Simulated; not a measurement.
Rock-salt ScN was calculated with Hartree–Fock (plane waves, PAW).

Settings: plane-wave cutoff 460 eV, 10×10×10 k mesh, Fermi–Dirac smearing 0.01 eV, scalar-relativistic PAW data made under PBE.

A third-order Birch–Murnaghan fit to the energies gives V0 = 11.867 Å³/atom, B0 = 218 GPa, B′ = 3.9.

```csv
V (Å³/atom),P (GPa)
11.188,[?]
11.570,[?]
11.869,-0.04
12.163,[?]
12.460,[?]
```

**Question.** Estimate the withheld pressures from this fit; the answers are the runs' own values.

**Answer.** 
- 11.188, P (GPa): 14.44
- 11.570, P (GPa): 5.81
- 12.163, P (GPa): -5.14
- 12.460, P (GPa): -9.68

The formula P = (3/2) B0 (x^(7/3) − x^(5/3)) [1 + (3/4)(B′ − 4)(x^(2/3) − 1)] with x = V0/V meets the computed pressures within 0.04 GPa when these rounded values are put in.

Measured, for comparison: equilibrium volume per atom 11.40 Å³/atom (room temperature, not corrected to a static lattice; as tabulated in Ekuma et al. (2012), arXiv:1206.4277). Computed (rounded) less measured: equilibrium volume per atom +4.1 %.
